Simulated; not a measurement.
With DFT-LDA with PAW potentials, Sc in the hcp (Mg type) structure (P6_3/mmc) relaxes to a = 3.230 Å, c = 4.985 Å. Sc has 12 nearest neighbours from 3.11 Å (anticuboctahedral).

Electronic character: metallic (no gap).

Measured, for comparison: V (Å³/atom) 24.77 [static lattice; 0 K; as given in K. Lejaeghere, V. Van Speybroeck, G. Van Oost et al., Critical reviews in solid state and materials sciences (2013), arXiv:1204.2733] against 22.52. The calculation is for a static lattice.

The cell was relaxed with LDA under the symmetry of its start. No spin polarisation was allowed. Axis ratios of metals converge slowly with the k-mesh, so a and c are less sure than the volume.

Potentials: the later of the program's two PAW sets.
